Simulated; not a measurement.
We consider chalcopyrite AgAlSe₂, described by PBEsol+SOC (PAW).

Settings: plane-wave cutoff 520 eV, 8×8×8 k mesh, Fermi–Dirac smearing 0.01 eV, PAW data made under PBE.

Cell (measured lattice):

```xyz
8
Lattice="-2.9750 2.9750 5.3750 2.9750 -2.9750 5.3750 2.9750 2.9750 -5.3750" Properties=species:S:1:pos:R:3 pbc="T T T"
Al     0.0000     0.0000     5.3750
Al     2.9750     0.0000     2.6875
Ag     0.0000     0.0000     0.0000
Ag     0.0000     2.9750     2.6875
Se     1.3095     1.4875     6.7188
Se     1.4875    -1.3095     4.0312
Se     1.6655     1.4875     1.3437
Se     1.4875     4.2845    -1.3438
```

**Question.** What does this level give for the band gap and smallest direct gap on the k points sampled?

**Answer.** 
- band gap = 1.07 eV
- smallest direct gap on the k points sampled = 1.07 eV

Measured, for comparison: band gap 2.55 eV (temperature not stated, not corrected to a static lattice, direct or pseudo-direct at Γ; as tabulated in Ghosh et al. (2024), arXiv:2401.16805). Computed (rounded) less measured: band gap -1.48 eV.

Note: cell and atoms aren't relaxed at this level (pressure 0.6 GPa).

Static lattice: no zero-point or thermal effects.

It cost very roughly 20 core-minutes of CPU time.
